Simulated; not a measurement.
## Fluorite CaF2, Γ–Γ gap

Reference value: 12.1 eV (measured, temperature not stated, not corrected to a static lattice; as tabulated in Cadelano and Cappellini (2011), arXiv:1107.5962).

```json
[
 {"level (code)": "LDA", "value (eV)": "7.18", "difference (eV)": "-4.92"},
 {"level (code)": "PBE", "value (eV)": "7.55", "difference (eV)": "-4.55"},
 {"level (code)": "RPBE", "value (eV)": "7.89", "difference (eV)": "-4.21"},
 {"level (code)": "r²SCAN", "value (eV)": "8.21", "difference (eV)": "-3.89"},
 {"level (code)": "B3LYP (VWN-RPA form)", "value (eV)": "9.89", "difference (eV)": "-2.21"},
 {"level (code)": "Hartree–Fock", "value (eV)": "19.26", "difference (eV)": "+7.16"},
 {"level (code)": "G0W0@PBE", "value (eV)": "11.30 ± 0.003", "difference (eV)": "-0.80"}
]
```

The best agreement in this table is that of G0W0@PBE (-0.80 eV). Farthest off: Hartree–Fock (+7.16 eV).

Semilocal Kohn–Sham gaps run low as a rule, and all computed values are for a static lattice, while measured ones hold electron–phonon shifts unless said otherwise.  A ± on a computed value is a rough bar: the spread of its extrapolation, a floor set from checks against published values, or a statistical error. Values are at the measured cell. Cutoffs and k meshes differ between the levels. The program's density-functional and Hartree–Fock values are scalar-relativistic unless marked +SOC, with PAW data made under PBE.

Differences are worked out from the printed values.

The program is a code for electronic structure.
